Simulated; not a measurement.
# Si2H6 (singlet): one geometry, many settings at distance Si1–H5 along a hydrogen transfer = 1.645 Å

What do other methods and options give for Si2H6 (singlet) at this geometry, and how long do they take?

Method: the settings change from run to run; program: unnamed code, Gaussian basis.

5 further runs of the same task are left out: 4 that didn't finish, 1 set aside as unsound or not needed.

### 1 The system

The geometry derives from fragments relaxed apart (PBE0/def2-TZVP) and kept rigid, so it is no stationary point. A hydrogen atom is moved between rigid fragments.

8 atoms, charge 0, spin multiplicity 1.

Atoms are counted from 1 here; the program's logs count them from 0.

Bond lengths: Si1–H2 1.485 Å, Si1–H3 1.485 Å, Si1–H4 1.485 Å, Si1–H5 1.645 Å, H5–Si6 1.654 Å, Si6–H7 1.526 Å, Si6–H8 1.526 Å. Angles: H2–Si1–H3 109.5°, H2–Si1–H4 109.5°, H2–Si1–H5 109.5°, H3–Si1–H4 109.5°, H3–Si1–H5 109.5°, H4–Si1–H5 109.5°, Si1–H5–Si6 180.0°, H5–Si6–H7 113.7°, H5–Si6–H8 113.7°, H7–Si6–H8 91.2°.

### 2 CCSD(T) on RHF/6-31G

File in.yaml:

```yaml
crystal:
  periodic: [false, false, false]
  atoms:
    - {symbol: Si, position_ang: [-1.618489, 0.028327, 0.000000]}
    - {symbol: H, position_ang: [-2.113361, 1.428035, 0.000001]}
    - {symbol: H, position_ang: [-2.113360, -0.671527, 1.212183]}
    - {symbol: H, position_ang: [-2.113361, -0.671527, -1.212182]}
    - {symbol: H, position_ang: [0.026511, 0.028327, 0.000000]}
    - {symbol: Si, position_ang: [1.680511, 0.028327, 0.000000]}
    - {symbol: H, position_ang: [2.292692, -0.845957, 1.090012]}
    - {symbol: H, position_ang: [2.292691, -0.845957, -1.090013]}
basis:
  gaussian: {orbitals: 6-31G, fitting: {mean_field: def2-universal-jkfit}, point_charges: [{charge: 1.00, position_ang: [5.961, 0.458, 0.907]}]}
magnetization: {spin_polarized: false}
correlation: {method: ccsd_t, electrons: valence, diis_vectors: 2}
scf: {omitted_lower_state_checks: [cluster_reference]}
output: {forces: true}
```

Command:

```sh
dft run in.yaml --threads 1 --pin off --events-out ev --progress --plain --max-ram 2393MiB
```

Output:

```text
Functional definition: HF
  name "HF"
  cite "Fock, Z. Phys. 61, 126 (1930) doi:10.1007/BF01340294"
  parent pbe
  exchange = exact_x
  correlation = 0
these checks for a lower state are left out or cut short: cluster_reference
364 factors; integrals over basis functions are off by at most 8.9e-2 eV
mean field evaluation 1: about -15812.0979 eV, gradient 1.3e1 eV
mean field evaluation 2: about -15813.0162 eV, gradient 3.2e0 eV
mean field evaluation 4: about -15813.0894 eV, gradient 1.9e-1 eV
mean field -15813.09004431 eV, -581.1203406309 hartree, gradient 2.5e-6 eV, S^2 0.000000; 0 other end points of the search recorded, 0 dependent functions left out; unrestricted orbitals would lower it
10 core orbitals not correlated: weight in the atoms' cores, before any rotation towards them, 1.000 or more for the frozen orbitals, at most 0.000 for the correlated occupied ones
reference -15813.09004431 eV, -581.1203406309 hartree; 7, 7 occupied and 21, 21 virtual orbitals, 364 factors
second order -3.11028435 eV of doubles, -0.00000000 eV of singles
cycle   1  -3.85574500 eV  change   -7.5e-1 eV  update   7.8e-2
cycle   2  -4.23255296 eV  change   -3.8e-1 eV  update   3.4e-2
cycle   3  -4.25016485 eV  change   -1.8e-2 eV  update   1.1e-2
cycle   4  -4.25136617 eV  change   -1.2e-3 eV  update   6.2e-3
cycle   5  -4.25368821 eV  change   -2.3e-3 eV  update   3.5e-3
cycle   6  -4.25335644 eV  change    3.3e-4 eV  update   2.0e-3
cycle   7  -4.25221472 eV  change    1.1e-3 eV  update   1.2e-3
cycle   8  -4.25163405 eV  change    5.8e-4 eV  update   5.8e-4
cycle   9  -4.25120107 eV  change    4.3e-4 eV  update   3.3e-4
cycle  10  -4.25106560 eV  change    1.4e-4 eV  update   1.8e-4
cycle  11  -4.25100755 eV  change    5.8e-5 eV  update   1.1e-4
cycle  12  -4.25096389 eV  change    4.4e-5 eV  update   8.2e-5
cycle  13  -4.25093747 eV  change    2.6e-5 eV  update   5.2e-5
cycle  14  -4.25092823 eV  change    9.2e-6 eV  update   3.5e-5
cycle  15  -4.25092435 eV  change    3.9e-6 eV  update   2.1e-5
cycle  16  -4.25092742 eV  change   -3.1e-6 eV  update   1.2e-5
cycle  17  -4.25093049 eV  change   -3.1e-6 eV  update   6.6e-6
cycle  18  -4.25093366 eV  change   -3.2e-6 eV  update   4.0e-6
cycle  19  -4.25093519 eV  change   -1.5e-6 eV  update   2.6e-6
perturbative correction -0.07034264 eV, -0.0025850444 hartree
the calculation of the forces begins
Total energy: -15817.41132214 eV, -581.2791446620 hartree
Atom 0 at    -1.618489     0.028327     0.000000 Å, force    -0.328498    -0.426203    -0.025414 eV/Å
Atom 1 at    -2.113361     1.428035     0.000001 Å, force     0.288507     0.540035     0.003565 eV/Å
Atom 2 at    -2.113360    -0.671527     1.212183 Å, force     0.083086    -0.259125     0.460528 eV/Å
Atom 3 at    -2.113361    -0.671527    -1.212182 Å, force     0.079479    -0.257982    -0.451102 eV/Å
Atom 4 at     0.026511     0.028327     0.000000 Å, force    -1.330279    -0.216904     0.017337 eV/Å
Atom 5 at     1.680511     0.028327     0.000000 Å, force     2.111423     1.919530    -0.093610 eV/Å
Atom 6 at     2.292692    -0.845957     1.090012 Å, force    -0.338401    -0.703504     0.711812 eV/Å
Atom 7 at     2.292691    -0.845957    -1.090013 Å, force    -0.454344    -0.610313    -0.614918 eV/Å
Dipole moment:    -1.033877    -0.164673    -0.050393 e Å
Checks for a lower state left out: cluster_reference
```

Run time: 0.91 s. Hardware: 1 thread of AMD EPYC 7R43, shared host.

From the report: correlation -4.3213 eV; T1 0.016; largest double amplitude 0.11.

### 3 MP2 on UHF/def2-mTZVP

in.yaml: that of step 2 with these lines changed.

```diff
@@ -12,6 +12,4 @@
 basis:
-  gaussian: {orbitals: 6-31G, fitting: {mean_field: def2-universal-jkfit}, point_charges: [{charge: 1.00, position_ang: [5.961, 0.458, 0.907]}]}
-magnetization: {spin_polarized: false}
-correlation: {method: ccsd_t, electrons: valence, diis_vectors: 2}
-scf: {omitted_lower_state_checks: [cluster_reference]}
-output: {forces: true}
+  gaussian: {orbitals: def2-mTZVP}
+magnetization: {spin_polarized: true, initial_magnetization: 0}
+correlation: {method: mp2, electrons: valence}
```

The command is unchanged.

Output:

```text
Functional definition: HF
  name "HF"
  cite "Fock, Z. Phys. 61, 126 (1930) doi:10.1007/BF01340294"
  parent pbe
  exchange = exact_x
  correlation = 0
584 factors; integrals over basis functions are off by at most 7.0e-4 eV
mean field evaluation 1: about -15814.6350 eV, gradient 9.7e0 eV
mean field evaluation 2: about -15814.6350 eV, gradient 9.7e0 eV
mean field evaluation 4: about -15815.8287 eV, gradient 9.2e-1 eV
mean field evaluation 8: about -15815.8413 eV, gradient 2.2e-3 eV
mean field evaluation 16: about -15815.8681 eV, gradient 1.5e-6 eV
mean field -15815.86811022 eV, -581.2224326701 hartree, gradient 1.4e-6 eV, S^2 0.259470; 3 other end points of the search recorded, 0 dependent functions left out
10 core orbitals not correlated: weight in the atoms' cores, before any rotation towards them, 1.000 or more for the frozen orbitals, at most 0.000 for the correlated occupied ones
reference -15815.86811022 eV, -581.2224326701 hartree; 7, 7 occupied and 45, 45 virtual orbitals, 584 factors
second order -4.31304004 eV of doubles, -0.00000000 eV of singles
Total energy: -15820.18115026 eV, -581.3809339680 hartree
```

Wall time 1.9 s (1 thread of AMD EPYC 7R43, shared host).

From the report: ⟨S²⟩ of the determinant 0.259 (pure singlet: 0.00).

### 4 CISD/6-31G

in.yaml: that of step 3 with these lines changed.

```diff
@@ -12,4 +12,3 @@
 basis:
-  gaussian: {orbitals: def2-mTZVP}
-magnetization: {spin_polarized: true, initial_magnetization: 0}
-correlation: {method: mp2, electrons: valence}
+  gaussian: {orbitals: 6-31G}
+correlation: {active_space: {ras: {orbitals: [7, 0, 21], electrons: 14, max_holes: 2, max_particles: 2}, fixed_orbitals: true}}
```

Same command.

Output:

```text
Functional definition: HF
  name "HF"
  cite "Fock, Z. Phys. 61, 126 (1930) doi:10.1007/BF01340294"
  parent pbe
  exchange = exact_x
  correlation = 0
472 factors; integrals over basis functions are off by at most 1.8e-4 eV
mean field evaluation 1: about -15811.9871 eV, gradient 1.1e1 eV
mean field evaluation 2: about -15811.9914 eV, gradient 1.1e1 eV
mean field evaluation 4: about -15812.7928 eV, gradient 8.5e-1 eV
mean field evaluation 8: about -15812.7990 eV, gradient 9.8e-7 eV
mean field -15812.79904203 eV, -581.1096464945 hartree, gradient 1.3e-6 eV, S^2 0.000000; 0 other end points of the search recorded, 0 dependent functions left out
reference -15812.79904203 eV, -581.1096464945 hartree; 17, 17 occupied and 21, 21 virtual orbitals, 472 factors
state -15816.72084368 eV, -581.2537700468 hartree
Total energy: -15816.72084368 eV, -581.2537700468 hartree
```

Run time: 1.5 s. Hardware: 1 thread of AMD EPYC 7R43, shared host.

From the report: 15,784 determinants.

### 5 BCCD on RHF/def2-mTZVP

in.yaml: that of step 4 with these lines changed.

```diff
@@ -12,3 +12,5 @@
 basis:
-  gaussian: {orbitals: 6-31G}
-correlation: {active_space: {ras: {orbitals: [7, 0, 21], electrons: 14, max_holes: 2, max_particles: 2}, fixed_orbitals: true}}
+  gaussian: {orbitals: def2-mTZVP}
+magnetization: {spin_polarized: false}
+correlation: {method: bccd, electrons: valence, diis_vectors: 2}
+output: {forces: true}
```

The command is unchanged.

Output:

```text
Functional definition: HF
  name "HF"
  cite "Fock, Z. Phys. 61, 126 (1930) doi:10.1007/BF01340294"
  parent pbe
  exchange = exact_x
  correlation = 0
584 factors; integrals over basis functions are off by at most 7.0e-4 eV
mean field evaluation 1: about -15814.6350 eV, gradient 1.4e1 eV
mean field evaluation 2: about -15814.6350 eV, gradient 1.4e1 eV
mean field evaluation 4: about -15815.8287 eV, gradient 1.3e0 eV
mean field evaluation 8: about -15815.8414 eV, gradient 3.5e-4 eV
mean field evaluation 16: about -15815.8410 eV, gradient 1.5e-1 eV
mean field evaluation 32: about -15810.5545 eV, gradient 1.6e1 eV
mean field -15815.84125720 eV, -581.2214458398 hartree, gradient 3.0e-6 eV, S^2 0.000000; 1 other end points of the search recorded, 0 dependent functions left out; unrestricted orbitals would lower it
10 core orbitals not correlated: weight in the atoms' cores, before any rotation towards them, 1.000 or more for the frozen orbitals, at most 0.000 for the correlated occupied ones
reference -15815.84125720 eV, -581.2214458398 hartree; 7, 7 occupied and 45, 45 virtual orbitals, 584 factors
second order -4.43452222 eV of doubles, -0.00000000 eV of singles
cycle   1  -5.28459235 eV  change   -8.5e-1 eV  update   8.6e-2
cycle   2  -5.66841269 eV  change   -3.8e-1 eV  update   3.6e-2
cycle   3  -5.70236652 eV  change   -3.4e-2 eV  update   1.4e-2
cycle   4  -5.70322699 eV  change   -8.6e-4 eV  update   7.4e-3
cycle   5  -5.70354820 eV  change   -3.2e-4 eV  update   4.8e-3
cycle   6  -5.69943941 eV  change    4.1e-3 eV  update   2.4e-3
cycle   7  -5.69606934 eV  change    3.4e-3 eV  update   1.6e-3
cycle   8  -5.69565272 eV  change    4.2e-4 eV  update   6.8e-4
cycle   9  -5.69516323 eV  change    4.9e-4 eV  update   4.2e-4
cycle  10  -5.69509820 eV  change    6.5e-5 eV  update   2.2e-4
cycle  11  -5.69510035 eV  change   -2.1e-6 eV  update   1.3e-4
cycle  12  -5.69510765 eV  change   -7.3e-6 eV  update   8.2e-5
cycle  13  -5.69508978 eV  change    1.8e-5 eV  update   3.7e-5
cycle  14  -5.69508653 eV  change    3.3e-6 eV  update   2.8e-5
cycle  15  -5.69508435 eV  change    2.2e-6 eV  update   1.7e-5
cycle  16  -5.69508892 eV  change   -4.6e-6 eV  update   9.6e-6
cycle  17  -5.69509100 eV  change   -2.1e-6 eV  update   4.7e-6
cycle  18  -5.69509288 eV  change   -1.9e-6 eV  update   2.2e-6
the calculation of the forces begins
Total energy: -15821.53635008 eV, -581.4307366429 hartree
Atom 0 at    -1.618489     0.028327     0.000000 Å, force    -0.025513    -0.548514    -0.000000 eV/Å
Atom 1 at    -2.113361     1.428035     0.000001 Å, force     0.343992     0.055873    -0.000000 eV/Å
Atom 2 at    -2.113360    -0.671527     1.212183 Å, force     0.094273    -0.004581     0.033059 eV/Å
Atom 3 at    -2.113361    -0.671527    -1.212182 Å, force     0.094273    -0.004581    -0.033059 eV/Å
Atom 4 at     0.026511     0.028327     0.000000 Å, force    -1.965934    -0.116917    -0.000000 eV/Å
Atom 5 at     1.680511     0.028327     0.000000 Å, force     2.787034     1.133309    -0.000000 eV/Å
Atom 6 at     2.292692    -0.845957     1.090012 Å, force    -0.664063    -0.257295     0.196871 eV/Å
Atom 7 at     2.292691    -0.845957    -1.090013 Å, force    -0.664063    -0.257295    -0.196871 eV/Å
Dipole moment:    -0.539113    -0.044024     0.000000 e Å
```

Wall time 4.5 s (1 thread of AMD EPYC 7R43, shared host).

From the report: correlation -5.6951 eV; largest double amplitude 0.10.

[end of part 1 of 2]
